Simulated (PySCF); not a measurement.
**H2S (hydrogen sulfide): M06-2X/aug-cc-pVTZ**

What is the vertical singlet–triplet gap of H2S (hydrogen sulfide) at M06-2X/aug-cc-pVTZ? The job is set up through a Python script.

Program for the calculation: PySCF 2.14.0.

3 further runs of the same task are left out: 3 set aside as unsound or not needed. Runs told in other sessions of the task aren't counted.

**What was measured.**

From NIST CCCBDB, for the gas: dipole moment 0.97 D.

The results are compared with them further down.

### Step 1. The system as given

The species is H2S (3 atoms), meant as a singlet with charge 0. SMILES: `S`. The coordinates come from a PBE0-D4/def2-TZVP relaxation.

Bond lengths: S1–H2 1.341 Å, S1–H3 1.341 Å. Angles: H2–S1–H3 92.3°.

### Step 2. The energy at M06-2X/aug-cc-pVTZ

Contents of input.py:

```python
from pyscf import gto, dft

system = gto.M(
    atom='S 0.495500 -0.280600 0.243900; H 0.097900 0.997700 0.162400; H -0.593400 -0.717100 -0.406300',
    basis='aug-cc-pvtz',
    verbose=4,
    max_memory=1860,
)

ks = dft.RKS(system)
ks.xc = 'm06-2x'
ks.grids.level = 5
ks.conv_tol = 1e-10
ks.kernel()
if not ks.converged:
    ks = ks.newton().run(ks.mo_coeff, ks.mo_occ)

e_final = ks.e_tot
print('Final energy', e_final)
```

Run with:

```sh
OMP_NUM_THREADS=1 python input.py
```

Standard output:

```text
PySCF version 2.14.0

[INPUT] num. atoms = 3
[INPUT] num. electrons = 18
[INPUT] charge = 0
[INPUT] spin (= nelec alpha-beta = 2S) = 0
[INPUT] symmetry False subgroup None
[INPUT] Mole.unit = angstrom
[INPUT] Symbol           X                Y                Z      unit          X                Y                Z       unit  Magmom
[INPUT]  1 S      0.495500000000  -0.280600000000   0.243900000000 AA    0.936359294722  -0.530257150553   0.460904201781 Bohr   0.0
[INPUT]  2 H      0.097900000000   0.997700000000   0.162400000000 AA    0.185004187595   1.885379754479   0.306891522629 Bohr   0.0
[INPUT]  3 H     -0.593400000000  -0.717100000000  -0.406300000000 AA   -1.121363482317  -1.355122603926  -0.767795724411 Bohr   0.0

nuclear repulsion = 12.8990794850008
number of shells = 31
number of NR pGTOs = 125
number of NR cGTOs = 96
basis = aug-cc-pvtz
ecp = {}

******** <class 'pyscf.dft.rks.RKS'> ********
method = RKS
initial guess = minao
damping factor = 0
level_shift factor = 0
DIIS = <class 'pyscf.scf.diis.CDIIS'>
diis_start_cycle = 1
diis_space = 8
diis_damp = 0
SCF conv_tol = 1e-10
SCF conv_tol_grad = None
SCF max_cycles = 50
direct_scf = True
direct_scf_tol = 1e-13
XC library pyscf.dft.libxc version 7.0.0
    S. Lehtola, C. Steigemann, M. J.T. Oliveira, and M. A.L. Marques.,  SoftwareX 7, 1–5 (2018)
XC functionals = m06-2x
    Y. Zhao and D. G. Truhlar.,  Theor. Chem. Acc. 120, 215 (2008)
    Y. Zhao and D. G. Truhlar.,  Theor. Chem. Acc. 120, 215 (2008)
radial grids:
    Treutler-Ahlrichs [JCP 102, 346 (1995); DOI:10.1063/1.469408] (M4) radial grids

becke partition: Becke, JCP 88, 2547 (1988); DOI:10.1063/1.454033
pruning grids: <function nwchem_prune>
grids dens level: 5
symmetrized grids: False
atomic radii adjust function: <function treutler_atomic_radii_adjust>
small_rho_cutoff = 0
Set gradient conv threshold to 1e-05
Initial guess from minao.
tot grids = 90128
init E= -399.278503403304
  HOMO = -0.311947756172589  LUMO = -0.0166051274111316  gap/eV = 8.03668
cycle= 1 E= -399.374738276816  delta_E= -0.0962  |g|= 0.174  |ddm|= 1.05
  HOMO = -0.299602751994104  LUMO = -0.0100133182057291  gap/eV = 7.88013
cycle= 2 E= -399.382423178296  delta_E= -0.00768  |g|= 0.123  |ddm|= 0.328
  HOMO = -0.323431714905108  LUMO = -0.00812514184903268  gap/eV = 8.57993
cycle= 3 E= -399.386949145614  delta_E= -0.00453  |g|= 0.0108  |ddm|= 0.108
  HOMO = -0.321948440954285  LUMO = -0.00751095904452637  gap/eV = 8.55628
cycle= 4 E= -399.386983886113  delta_E= -3.47e-05  |g|= 0.00236  |ddm|= 0.0152
  HOMO = -0.322212386518572  LUMO = -0.0075810586402465  gap/eV = 8.56155
cycle= 5 E= -399.386986292663  delta_E= -2.41e-06  |g|= 0.000735  |ddm|= 0.00322
  HOMO = -0.322040558804556  LUMO = -0.00755449462377022  gap/eV = 8.55760
cycle= 6 E= -399.386986463282  delta_E= -1.71e-07  |g|= 0.000102  |ddm|= 0.000715
  HOMO = -0.32206637599747  LUMO = -0.00756240472485992  gap/eV = 8.55809
cycle= 7 E= -399.386986467841  delta_E= -4.56e-09  |g|= 1.16e-05  |ddm|= 0.000191
  HOMO = -0.322064073176199  LUMO = -0.0075625287787302  gap/eV = 8.55802
cycle= 8 E= -399.386986467924  delta_E= -8.25e-11  |g|= 1.01e-06  |ddm|= 2.57e-05
  HOMO = -0.322064382413792  LUMO = -0.00756259922487956  gap/eV = 8.55803
Extra cycle  E= -399.386986467927  delta_E= -3.69e-12  |g|= 3.51e-07  |ddm|= 1.49e-06
converged SCF energy = -399.386986467927
Final energy -399.3869864679273
```

Run time: 13 s. Hardware: 1 thread of Arm Neoverse V1, shared host; peak memory 0.54 GiB.

### Step 3. The triplet

Contents of run.py:

```python
from pyscf import gto, dft

mol = gto.M(
    atom=[
    ('S', (0.495500, -0.280600, 0.243900)),
    ('H', (0.097900, 0.997700, 0.162400)),
    ('H', (-0.593400, -0.717100, -0.406300)),
],
    max_memory=1860,
    spin=2,
    basis='aug-cc-pvtz',
    verbose=3,
)

ks = dft.UKS(mol)
ks.xc = 'm06-2x'
ks.grids.level = 5
ks.conv_tol = 1e-10
ks.kernel()
if not ks.converged:
    ks = ks.newton().run(ks.mo_coeff, ks.mo_occ)

etot = ks.e_tot
print('Final energy', etot)
```

Run with:

```sh
OMP_NUM_THREADS=1 python run.py
```

Standard output:

```text
WARN: HOMO -0.0166051274110366 >= LUMO -0.31194775617259

WARN: HOMO -0.150382338852896 >= LUMO -0.318348331067304

WARN: HOMO -0.132624100864894 >= LUMO -0.247507605347363

WARN: HOMO -0.131465948337392 >= LUMO -0.225172339293373

WARN: HOMO -0.131866197991035 >= LUMO -0.218315809802999

WARN: HOMO -0.130910290555195 >= LUMO -0.216168484977612

WARN: HOMO -0.130136859718698 >= LUMO -0.213435594543339

WARN: HOMO -0.129777837662168 >= LUMO -0.211972037478245

WARN: HOMO -0.129553772443439 >= LUMO -0.211890392628397

WARN: HOMO -0.129549463597817 >= LUMO -0.211595997694068

WARN: HOMO -0.129545053747551 >= LUMO -0.21161013518111

WARN: HOMO -0.129539272117891 >= LUMO -0.211574087180817

WARN: HOMO -0.129540624354725 >= LUMO -0.211578735459329

WARN: HOMO -0.129539508531456 >= LUMO -0.211576070169234

WARN: HOMO -0.129539315237349 >= LUMO -0.211575517605977

WARN: HOMO -0.129539111722734 >= LUMO -0.211575026536861

WARN: HOMO -0.129539920590518 >= LUMO -0.21157591115538

WARN: HOMO -0.129543721730756 >= LUMO -0.211575101614606

WARN: HOMO -0.129543074380073 >= LUMO -0.211575147513656

WARN: HOMO -0.129537411165153 >= LUMO -0.211575706966263

WARN: HOMO -0.129539549749962 >= LUMO -0.211574429513235

WARN: HOMO -0.129533100281062 >= LUMO -0.211574496938062

WARN: HOMO -0.129532102322469 >= LUMO -0.211574480452916

WARN: HOMO -0.129529247657786 >= LUMO -0.211573841144704

WARN: HOMO -0.129528457592078 >= LUMO -0.21157330271577

converged SCF energy = -399.165837864497  <S^2> = 2.0039377  2S+1 = 3.002624
Final energy -399.1658378644966
```

It took 55 s on 1 thread of Arm Neoverse V1, shared host; peak memory 0.54 GiB.

### Step 4. Outcome

At M06-2X/aug-cc-pVTZ:

```
                                        quantity          value
                           singlet: total energy  -399.38699 Eh
                          singlet: dipole moment         1.02 D
                            singlet: HOMO energy       -8.76 eV
                            singlet: LUMO energy       -0.21 eV
                          singlet: HOMO–LUMO gap        8.56 eV
                           triplet: total energy  -399.16584 Eh
                          triplet: dipole moment         1.77 D
     triplet: HOMO energy (highest over α and β)       -3.52 eV
                                   triplet: ⟨S²⟩          2.004
vertical energy of the triplet above the singlet       6.018 eV
```

**Reading.** At this shape the triplet lies 6.02 eV (139 kcal/mol) above the singlet. Mulliken charges (singlet) run from -0.38 on S1 to +0.19 on H2; in a basis this large or diffuse they mean little. At M06-2X/aug-cc-pVTZ: The measured dipole moment is 0.97 D (NIST CCCBDB); the computed value is 0.05 D (5 %) too high. Mulliken charges (triplet) run from -0.19 on H2 to +0.37 on S1; in a basis this large or diffuse they mean little.
